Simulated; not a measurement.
# NH3+ (doublet): the correlation ladder at scale of all distances = 1.513, 6-31G, part 2 of 2

Gaussian basis; 6-31G, core rule «outside noble gas», up to 1 orbitals frozen. The steps go on from the part before.

## (10) CCSDTQ on ROHF

in.yaml reads:

```yaml
crystal:
  periodic: [false, false, false]
  atoms:
    - {symbol: N, position_ang: [0.000000, 0.000000, 0.000000]}
    - {symbol: H, position_ang: [1.549344, 0.020812, -0.000106]}
    - {symbol: H, position_ang: [-0.792695, 1.331358, -0.004179]}
    - {symbol: H, position_ang: [-0.756648, -1.352170, 0.004285]}
basis:
  gaussian: {orbitals: 6-31G}
total_charge: 1
magnetization: {spin_polarized: false, initial_magnetization: 1}
correlation: {method: ccsdtq, electrons: outside_noble_gas}
```

Launch:

```sh
dft run in.yaml --threads 1 --pin off --events-out ev --progress --plain --max-ram 2393MiB
```

Log:

```text
Functional definition: HF
  name "HF"
  cite "Fock, Z. Phys. 61, 126 (1930) doi:10.1007/BF01340294"
  parent pbe
  exchange = exact_x
  correlation = 0
345 factors; integrals over basis functions are off by at most 2.2e-8 eV
mean field evaluation 1: about -1508.3493 eV, gradient 3.7e1 eV
mean field evaluation 2: about -1508.3488 eV, gradient 3.7e1 eV
mean field evaluation 4: about -1512.1616 eV, gradient 1.6e0 eV
mean field evaluation 8: about -1512.1792 eV, gradient 1.7e-4 eV
mean field evaluation 16: about -1512.1788 eV, gradient 2.3e-1 eV
mean field evaluation 32: about -1507.9287 eV, gradient 1.8e-2 eV
mean field evaluation 64: about -1507.9285 eV, gradient 2.4e-2 eV
mean field evaluation 96: about -1507.6065 eV, gradient 4.3e-3 eV
mean field -1512.17924277 eV, -55.5715621797 hartree, gradient 3.8e-7 eV, S^2 0.750000; 4 other end points of the search recorded, 0 dependent functions left out
mean field evaluation 128: about -1512.5910 eV, gradient 2.1e-1 eV
1 core orbitals not correlated: weight in the atoms' cores, before any rotation towards them, 1.000 or more for the frozen orbitals, at most 0.000 for the correlated occupied ones
reference -1512.17924277 eV, -55.5715621797 hartree; 4, 3 occupied and 10, 11 virtual orbitals, 345 factors
second order -3.43179282 eV of doubles, -0.03991287 eV of singles
cycle   1  -3.75998369 eV  change   -2.9e-1 eV  update   8.5e-2
cycle   2  -4.24396011 eV  change   -4.8e-1 eV  update   4.7e-2
cycle   3  -4.36104571 eV  change   -1.2e-1 eV  update   2.3e-2
cycle   4  -4.37769949 eV  change   -1.7e-2 eV  update   1.1e-2
cycle   5  -4.39854213 eV  change   -2.1e-2 eV  update   6.1e-3
cycle   6  -4.40516021 eV  change   -6.6e-3 eV  update   4.0e-3
cycle   7  -4.40878659 eV  change   -3.6e-3 eV  update   2.1e-3
cycle   8  -4.41028999 eV  change   -1.5e-3 eV  update   7.1e-4
cycle   9  -4.41036220 eV  change   -7.2e-5 eV  update   2.5e-4
cycle  10  -4.41047416 eV  change   -1.1e-4 eV  update   1.1e-4
cycle  11  -4.41051002 eV  change   -3.6e-5 eV  update   5.2e-5
cycle  12  -4.41053084 eV  change   -2.1e-5 eV  update   2.3e-5
cycle  13  -4.41053067 eV  change    1.7e-7 eV  update   1.3e-5
cycle  14  -4.41052278 eV  change    7.9e-6 eV  update   6.8e-6
cycle  15  -4.41052225 eV  change    5.4e-7 eV  update   2.9e-6
cycle  16  -4.41052266 eV  change   -4.2e-7 eV  update   1.2e-6
cycle  17  -4.41052300 eV  change   -3.4e-7 eV  update   5.3e-7
Total energy: -1516.58976577 eV, -55.7336459105 hartree
```

It took 11 s on 1 thread of Intel Xeon Platinum 8488C, shared host.

From the report: correlation -4.4105 eV; T1 0.036; largest double amplitude 0.12.

## (11) CCSDTQ on UHF

Changes to in.yaml since step 10:

```diff
@@ -10,3 +10,3 @@
 total_charge: 1
-magnetization: {spin_polarized: false, initial_magnetization: 1}
+magnetization: {spin_polarized: true, initial_magnetization: 1}
 correlation: {method: ccsdtq, electrons: outside_noble_gas}
```

Same command.

Log:

```text
Functional definition: HF
  name "HF"
  cite "Fock, Z. Phys. 61, 126 (1930) doi:10.1007/BF01340294"
  parent pbe
  exchange = exact_x
  correlation = 0
345 factors; integrals over basis functions are off by at most 2.2e-8 eV
mean field evaluation 1: about -1508.3471 eV, gradient 2.7e1 eV
mean field evaluation 2: about -1508.3469 eV, gradient 2.7e1 eV
mean field evaluation 4: about -1512.2956 eV, gradient 1.8e0 eV
mean field evaluation 8: about -1512.5861 eV, gradient 3.9e-1 eV
mean field evaluation 16: about -1512.5944 eV, gradient 6.3e-7 eV
mean field evaluation 32: about -1511.7002 eV, gradient 6.8e0 eV
mean field evaluation 64: about -1502.7437 eV, gradient 2.1e-1 eV
mean field evaluation 96: about -1507.7935 eV, gradient 1.9e0 eV
mean field evaluation 128: about -1508.3196 eV, gradient 4.7e-1 eV
mean field evaluation 160: about -1507.1290 eV, gradient 9.2e-2 eV
mean field evaluation 192: about -1506.2699 eV, gradient 8.2e-3 eV
mean field -1512.59441255 eV, -55.5868193878 hartree, gradient 6.3e-7 eV, S^2 1.128805; 2 other end points of the search recorded, 0 dependent functions left out
1 core orbitals not correlated: weight in the atoms' cores, before any rotation towards them, 1.000 or more for the frozen orbitals, at most 0.000 for the correlated occupied ones
reference -1512.59441255 eV, -55.5868193878 hartree; 4, 3 occupied and 10, 11 virtual orbitals, 345 factors
second order -2.74413073 eV of doubles, -0.00000000 eV of singles
cycle   1  -3.06061329 eV  change   -3.2e-1 eV  update   9.1e-2
cycle   2  -3.63023648 eV  change   -5.7e-1 eV  update   6.0e-2
cycle   3  -3.88215331 eV  change   -2.5e-1 eV  update   3.7e-2
cycle   4  -3.93971879 eV  change   -5.8e-2 eV  update   1.9e-2
cycle   5  -3.97912555 eV  change   -3.9e-2 eV  update   7.5e-3
cycle   6  -3.98208420 eV  change   -3.0e-3 eV  update   4.8e-3
cycle   7  -3.98790304 eV  change   -5.8e-3 eV  update   2.8e-3
cycle   8  -3.99498620 eV  change   -7.1e-3 eV  update   1.0e-3
cycle   9  -3.99530256 eV  change   -3.2e-4 eV  update   3.8e-4
cycle  10  -3.99530923 eV  change   -6.7e-6 eV  update   1.7e-4
cycle  11  -3.99534453 eV  change   -3.5e-5 eV  update   8.6e-5
cycle  12  -3.99541780 eV  change   -7.3e-5 eV  update   4.5e-5
cycle  13  -3.99547220 eV  change   -5.4e-5 eV  update   2.8e-5
cycle  14  -3.99549821 eV  change   -2.6e-5 eV  update   1.7e-5
cycle  15  -3.99550593 eV  change   -7.7e-6 eV  update   6.8e-6
cycle  16  -3.99551425 eV  change   -8.3e-6 eV  update   1.7e-6
cycle  17  -3.99551687 eV  change   -2.6e-6 eV  update   8.1e-7
cycle  18  -3.99551853 eV  change   -1.7e-6 eV  update   4.7e-7
cycle  19  -3.99551853 eV  change    7.5e-9 eV  update   2.4e-7
Total energy: -1516.58993107 eV, -55.7336519854 hartree
```

Run time: 12 s. Hardware: 1 thread of Intel Xeon Platinum 8488C, shared host.

From the report: ⟨S²⟩ of the determinant 1.129 (pure doublet: 0.75); correlation -3.9955 eV; T1 0.071; largest double amplitude 0.12.

## (12) CASSCF and MRCISD+Q, 3 electrons in 3 orbitals

Changes to in.yaml since step 11:

```diff
@@ -10,3 +10,3 @@
 total_charge: 1
-magnetization: {spin_polarized: true, initial_magnetization: 1}
-correlation: {method: ccsdtq, electrons: outside_noble_gas}
+magnetization: {spin_polarized: false, initial_magnetization: 1}
+correlation: {method: fic_mrcisd_q, electrons: outside_noble_gas, active_space: {window: {electrons: 3, orbitals: 3}}}
```

Launched as before.

Log:

```text
Functional definition: HF
  name "HF"
  cite "Fock, Z. Phys. 61, 126 (1930) doi:10.1007/BF01340294"
  parent pbe
  exchange = exact_x
  correlation = 0
228 factors; integrals over basis functions are off by at most 2.8e-4 eV
mean field evaluation 1: about -1508.3493 eV, gradient 3.7e1 eV
mean field evaluation 2: about -1508.3489 eV, gradient 3.7e1 eV
mean field evaluation 4: about -1512.1616 eV, gradient 1.6e0 eV
mean field evaluation 8: about -1512.1792 eV, gradient 1.7e-4 eV
mean field evaluation 16: about -1508.0572 eV, gradient 3.1e-2 eV
mean field evaluation 32: about -1508.2341 eV, gradient 2.2e0 eV
mean field -1512.17924339 eV, -55.5715622025 hartree, gradient 3.8e-7 eV, S^2 0.750000; 4 other end points of the search recorded, 0 dependent functions left out
reference -1512.17924339 eV, -55.5715622025 hartree; 5, 4 occupied and 10, 11 virtual orbitals, 228 factors
state -1513.19947111 eV, -55.6090548800 hartree
contracted CI cycle   1: correlation 0.00000000 eV, 0.0000000000 hartree, residual 1.28e1 eV
contracted CI cycle   2: correlation -2.77542725 eV, -0.1019950704 hartree, residual 3.30e0 eV
contracted CI cycle   3: correlation -3.06841831 eV, -0.1127622931 hartree, residual 1.39e0 eV
contracted CI cycle   4: correlation -3.11354776 eV, -0.1144207698 hartree, residual 4.32e-1 eV
contracted CI cycle   5: correlation -3.11819242 eV, -0.1145914578 hartree, residual 1.54e-1 eV
contracted CI cycle   6: correlation -3.11878441 eV, -0.1146132132 hartree, residual 5.88e-2 eV
contracted CI cycle   7: correlation -3.11887244 eV, -0.1146164481 hartree, residual 2.39e-2 eV
contracted CI cycle   8: correlation -3.11888543 eV, -0.1146169257 hartree, residual 9.65e-3 eV
contracted CI cycle   9: correlation -3.11888741 eV, -0.1146169981 hartree, residual 3.38e-3 eV
contracted CI cycle  10: correlation -3.11888767 eV, -0.1146170078 hartree, residual 1.05e-3 eV
state -1513.19947111 eV, -55.6090548800 hartree; corrected -1516.60955958 eV, -55.7343733198 hartree
Total energy: -1516.60955958 eV, -55.7343733198 hartree
```

Wall time 0.36 s (1 thread of Intel Xeon Platinum 8488C, shared host).

From the report: 5 determinants; active occupations 1.91, 1.00, 0.09.

## (13) CASSCF and NEVPT2, 3 electrons in 3 orbitals

Changes to in.yaml since step 12:

```diff
@@ -11,2 +11,2 @@
 magnetization: {spin_polarized: false, initial_magnetization: 1}
-correlation: {method: fic_mrcisd_q, electrons: outside_noble_gas, active_space: {window: {electrons: 3, orbitals: 3}}}
+correlation: {method: sc_nevpt2, electrons: outside_noble_gas, active_space: {window: {electrons: 3, orbitals: 3}}}
```

Same command.

Log:

```text
Functional definition: HF
  name "HF"
  cite "Fock, Z. Phys. 61, 126 (1930) doi:10.1007/BF01340294"
  parent pbe
  exchange = exact_x
  correlation = 0
228 factors; integrals over basis functions are off by at most 2.8e-4 eV
mean field evaluation 1: about -1508.3493 eV, gradient 3.7e1 eV
mean field evaluation 2: about -1508.3489 eV, gradient 3.7e1 eV
mean field evaluation 4: about -1512.1616 eV, gradient 1.6e0 eV
mean field evaluation 8: about -1512.1792 eV, gradient 1.7e-4 eV
mean field evaluation 16: about -1508.0572 eV, gradient 3.1e-2 eV
mean field evaluation 32: about -1508.2341 eV, gradient 2.2e0 eV
mean field -1512.17924339 eV, -55.5715622025 hartree, gradient 3.8e-7 eV, S^2 0.750000; 4 other end points of the search recorded, 0 dependent functions left out
reference -1512.17924339 eV, -55.5715622025 hartree; 5, 4 occupied and 10, 11 virtual orbitals, 228 factors
state -1513.19947111 eV, -55.6090548800 hartree
state -1513.19947111 eV, -55.6090548800 hartree; corrected -1515.84348393 eV, -55.7062205586 hartree
Total energy: -1515.84348393 eV, -55.7062205586 hartree
```

Run time: 0.12 s. Hardware: 1 thread of Intel Xeon Platinum 8488C, shared host.

From the report: 5 determinants; active occupations 1.91, 1.00, 0.09.

## (14) CASSCF and MRCISD+Q, 7 electrons in 7 orbitals

Changes to in.yaml since step 13:

```diff
@@ -11,2 +11,2 @@
 magnetization: {spin_polarized: false, initial_magnetization: 1}
-correlation: {method: sc_nevpt2, electrons: outside_noble_gas, active_space: {window: {electrons: 3, orbitals: 3}}}
+correlation: {method: fic_mrcisd_q, electrons: outside_noble_gas, active_space: {window: {electrons: 7, orbitals: 7}, shells: [{species: H, l: s, shell: 1}, {species: "N", l: s, shell: 2}, {species: "N", l: p, shell: 2}]}}
```

Same command.

Log:

```text
Functional definition: HF
  name "HF"
  cite "Fock, Z. Phys. 61, 126 (1930) doi:10.1007/BF01340294"
  parent pbe
  exchange = exact_x
  correlation = 0
345 factors; integrals over basis functions are off by at most 2.2e-8 eV
mean field evaluation 1: about -1508.3493 eV, gradient 3.7e1 eV
mean field evaluation 2: about -1508.3488 eV, gradient 3.7e1 eV
mean field evaluation 4: about -1512.1616 eV, gradient 1.6e0 eV
mean field evaluation 8: about -1512.1792 eV, gradient 1.7e-4 eV
mean field evaluation 16: about -1508.0573 eV, gradient 3.1e-2 eV
mean field evaluation 32: about -1508.2340 eV, gradient 2.2e0 eV
mean field -1512.17924277 eV, -55.5715621797 hartree, gradient 3.8e-7 eV, S^2 0.750000; 4 other end points of the search recorded, 0 dependent functions left out
reference -1512.17924277 eV, -55.5715621797 hartree; 5, 4 occupied and 10, 11 virtual orbitals, 345 factors
state -1515.70033680 eV, -55.7009599990 hartree
contracted CI cycle   1: correlation 0.00000000 eV, 0.0000000000 hartree, residual 7.50e0 eV
contracted CI cycle   2: correlation -0.83671620 eV, -0.0307487532 hartree, residual 1.46e0 eV
contracted CI cycle   3: correlation -0.86681314 eV, -0.0318547954 hartree, residual 2.79e-1 eV
contracted CI cycle   4: correlation -0.86786643 eV, -0.0318935031 hartree, residual 6.43e-2 eV
contracted CI cycle   5: correlation -0.86792017 eV, -0.0318954779 hartree, residual 1.42e-2 eV
contracted CI cycle   6: correlation -0.86792269 eV, -0.0318955705 hartree, residual 2.78e-3 eV
contracted CI cycle   7: correlation -0.86792280 eV, -0.0318955745 hartree, residual 5.33e-4 eV
state -1515.70033680 eV, -55.7009599990 hartree; corrected -1516.58135336 eV, -55.7333367601 hartree
Total energy: -1516.58135336 eV, -55.7333367601 hartree
Checks for a lower state left out: starts, orbital_swaps
```

Run time: 0.93 s. Hardware: 1 thread of Intel Xeon Platinum 8488C, shared host.

From the report: 321 determinants; active occupations 1.96, 1.90, 1.90, 1.00, 0.08, 0.08, 0.08.

## (15) CASSCF and NEVPT2, 7 electrons in 7 orbitals

in.yaml reads:

```yaml
crystal:
  periodic: [false, false, false]
  atoms:
    - {symbol: N, position_ang: [0.000000, 0.000000, 0.000000]}
    - {symbol: H, position_ang: [1.549344, 0.020812, -0.000106]}
    - {symbol: H, position_ang: [-0.792695, 1.331358, -0.004179]}
    - {symbol: H, position_ang: [-0.756648, -1.352170, 0.004285]}
basis:
  gaussian: {orbitals: 6-31G}
total_charge: 1
magnetization: {spin_polarized: false, initial_magnetization: 1}
correlation: {method: sc_nevpt2, electrons: outside_noble_gas, active_space: {window: {electrons: 7, orbitals: 7}, shells: [{species: H, l: s, shell: 1}, {species: "N", l: s, shell: 2}, {species: "N", l: p, shell: 2}]}}
```

The command is unchanged.

Log:

```text
Functional definition: HF
  name "HF"
  cite "Fock, Z. Phys. 61, 126 (1930) doi:10.1007/BF01340294"
  parent pbe
  exchange = exact_x
  correlation = 0
345 factors; integrals over basis functions are off by at most 2.2e-8 eV
mean field evaluation 1: about -1508.3493 eV, gradient 3.7e1 eV
mean field evaluation 2: about -1508.3488 eV, gradient 3.7e1 eV
mean field evaluation 4: about -1512.1616 eV, gradient 1.6e0 eV
mean field evaluation 8: about -1512.1792 eV, gradient 1.7e-4 eV
mean field evaluation 16: about -1508.0573 eV, gradient 3.1e-2 eV
mean field evaluation 32: about -1508.2340 eV, gradient 2.2e0 eV
mean field -1512.17924277 eV, -55.5715621797 hartree, gradient 3.8e-7 eV, S^2 0.750000; 4 other end points of the search recorded, 0 dependent functions left out
reference -1512.17924277 eV, -55.5715621797 hartree; 5, 4 occupied and 10, 11 virtual orbitals, 345 factors
state -1515.70033680 eV, -55.7009599990 hartree
state -1515.70033680 eV, -55.7009599990 hartree; corrected -1516.40696742 eV, -55.7269281950 hartree
Total energy: -1516.40696742 eV, -55.7269281950 hartree
Checks for a lower state left out: starts, orbital_swaps
```

Run time: 0.54 s. Hardware: 1 thread of Intel Xeon Platinum 8488C, shared host.

From the report: 321 determinants; active occupations 1.96, 1.90, 1.90, 1.00, 0.08, 0.08, 0.08.

## (16) Full CI

Changes to in.yaml since step 15:

```diff
@@ -11,2 +11,2 @@
 magnetization: {spin_polarized: false, initial_magnetization: 1}
-correlation: {method: sc_nevpt2, electrons: outside_noble_gas, active_space: {window: {electrons: 7, orbitals: 7}, shells: [{species: H, l: s, shell: 1}, {species: "N", l: s, shell: 2}, {species: "N", l: p, shell: 2}]}}
+correlation: {method: fci, electrons: outside_noble_gas}
```

The command is unchanged.

Log:

```text
Functional definition: HF
  name "HF"
  cite "Fock, Z. Phys. 61, 126 (1930) doi:10.1007/BF01340294"
  parent pbe
  exchange = exact_x
  correlation = 0
345 factors; integrals over basis functions are off by at most 2.2e-8 eV
mean field evaluation 1: about -1508.3493 eV, gradient 3.7e1 eV
mean field evaluation 2: about -1508.3488 eV, gradient 3.7e1 eV
mean field evaluation 4: about -1512.1616 eV, gradient 1.6e0 eV
mean field evaluation 8: about -1512.1792 eV, gradient 1.7e-4 eV
mean field evaluation 16: about -1508.0573 eV, gradient 3.1e-2 eV
mean field evaluation 32: about -1508.2340 eV, gradient 2.2e0 eV
mean field -1512.17924277 eV, -55.5715621797 hartree, gradient 3.8e-7 eV, S^2 0.750000; 4 other end points of the search recorded, 0 dependent functions left out
1 core orbitals not correlated: weight in the atoms' cores, before any rotation towards them, 1.000 or more for the frozen orbitals, at most 0.000 for the correlated occupied ones
reference -1512.17924277 eV, -55.5715621797 hartree; 4, 3 occupied and 10, 11 virtual orbitals, 345 factors
state -1516.59111440 eV, -55.7336954717 hartree
Total energy: -1516.59111440 eV, -55.7336954717 hartree
```

It took 0.94 s on 1 thread of Intel Xeon Platinum 8488C, shared host.

From the report: 88,132 determinants, symmetry B1.

## (17) How many determinants matter

Natural occupations of the FCI state about the gap (report; correlated orbitals 1 to 10): 1.957, 1.894, 1.894, 0.992, 0.083, 0.083, 0.077, 0.008, 0.003, 0.003. The count of effectively unpaired electrons, Σ n²(2 − n)², is 1.16; a single determinant of this spin has 1.

## (18) Misses and costs

The yardstick is full CI for this spin, exact in this basis with these frozen cores. Rows without a time come out of other runs: HF, MP2 and CCSD of CCSD(T), CCSDT of CCSDT(Q), CASSCF and MRCISD of the multireference runs. The times of RCCSD(T), UCCSD(T) include forces.

Differences are taken before rounding.

| method | energy from the lowest RHF (meV) | from FCI (meV) | time |
| --- | --- | --- | --- |
| RHF | 0.0 | +4411.9 |  |
| UHF | -415.2 | +3996.7 |  |
| RMP2 | -3471.7 | +940.2 |  |
| UMP2 | -3159.3 | +1252.6 |  |
| CISD | -3972.7 | +439.2 | 0.21 s |
| RCCSD | -4271.8 | +140.1 |  |
| UCCSD | -4260.8 | +151.1 |  |
| RCCSD(T) | -4382.4 | +29.4 | 0.3 s |
| UCCSD(T) | -4360.3 | +51.6 | 0.39 s |
| BCCD(T) | -4376.4 | +35.5 | 0.39 s |
| RCCSDT | -4397.4 | +14.5 |  |
| UCCSDT | -4394.6 | +17.2 |  |
| CISDTQ | -4395.7 | +16.2 | 0.9 s |
| RCCSDT(Q) | -4413.6 | -1.7 | 2.6 s |
| UCCSDT(Q) | -4412.3 | -0.4 | 2 s |
| RCCSDTQ | -4410.5 | +1.3 | 11 s |
| UCCSDTQ | -4410.7 | +1.2 | 12 s |
| CASSCF pair | -1020.2 | +3391.6 |  |
| NEVPT2 pair | -3664.2 | +747.6 | 0.12 s |
| MRCISD pair | -4139.1 | +272.8 |  |
| MRCISD+Q pair | -4430.3 | -18.4 | 0.36 s |
| CASSCF valence | -3521.1 | +890.8 |  |
| NEVPT2 valence | -4227.7 | +184.1 | 0.54 s |
| MRCISD valence | -4389.0 | +22.9 |  |
| MRCISD+Q valence | -4402.1 | +9.8 | 0.93 s |
| FCI | -4411.9 | 0 | 0.94 s |

Among the levels timed on like hardware and quicker than the yardstick, those that no quicker one beats, quickest first: NEVPT2 pair (0.12 s, +747.6 meV); CISD (0.21 s, +439.2 meV); RCCSD(T) (0.3 s, +29.4 meV); MRCISD+Q pair (0.36 s, -18.4 meV); CISDTQ (0.9 s, +16.2 meV); MRCISD+Q valence (0.93 s, +9.8 meV). Runs this short are mostly start-up, so their order is noise.

## (19) What came out

The summary covers parts 1 to 2.

| quantity | value |
| --- | --- |
| FCI below the RHF energy | -4.4119 eV |
| RMP2 from FCI | +940.2 meV |
| UMP2 from FCI | +1252.6 meV |
| RCCSD from FCI | +140.1 meV |
| RCCSD(T) from FCI | +29.4 meV |
| UCCSD(T) from FCI | +51.6 meV |
| RCCSDT(Q) from FCI | -1.7 meV |
| UCCSDT(Q) from FCI | -0.4 meV |
| NEVPT2 pair from FCI | +747.6 meV |
| MRCISD+Q pair from FCI | -18.4 meV |
| NEVPT2 valence from FCI | +184.1 meV |
| levels within 1 kcal/mol (43 meV) | RCCSD(T), BCCD(T), RCCSDT, UCCSDT, CISDTQ, RCCSDT(Q), UCCSDT(Q), RCCSDTQ, UCCSDTQ, MRCISD+Q pair, MRCISD valence, MRCISD+Q valence |
| T1 diagnostic | 0.037 |
| effectively unpaired electrons | 1.16 |

**Reading.** RCCSD(T) misses by +29.4 meV, 0.7 % of the correlation energy. CCSD(T) misses by +29.4 meV on the restricted determinant and by +51.6 meV on the unrestricted one; the two need not hold the same state or core. MRCISD+Q pair falls below full CI: the +Q correction isn't variational, and the cores differ from full CI's. One determinant dominates. Of the multireference levels listed MRCISD+Q valence comes nearest in total energy (+9.8 meV), which doesn't show that its space is the better one. These misses are within one basis, not against nature; the frozen cores of restricted and unrestricted runs differ, which can shift their rows.
